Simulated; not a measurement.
With plane-wave PAW HSE06, YN in the rock salt structure (Fm-3m) relaxes to a = 4.882 Å. Y has 6 nearest neighbours from 2.44 Å (octahedral); N has 6 nearest neighbours from 2.44 Å (octahedral).

The Kohn–Sham gap is 1.08 eV (indirect). The valence maximum lies at Γ and the conduction minimum at X (3 equivalent valleys). Gap from HSE06 with spin–orbit coupling: 1.06 eV (at the special points and the edges found without it).

An equation-of-state fit gives a bulk modulus of 172 GPa. Bader charges are Y +1.99, N -1.99 e.

Measured, for comparison: a (Å) 4.877 [temperature not stated; as given in G. Soto, M.G. Moreno-Armenta, A. Reyes-Serrato, Computational Materials Science (2007), arXiv:cond-mat/0703568] against 4.882. The calculation is for a static lattice.

Symmetry was held in the HSE06 relaxation. No spin polarisation was allowed. The hybrid was solved on a coarse mesh, the path and, where they were found, the r²SCAN edge points; its band edges are the extreme levels among these. Scalar-relativistic: spin–orbit coupling is off unless named, which matters more the heavier the elements.

Potentials: the later of the program's two PAW sets.
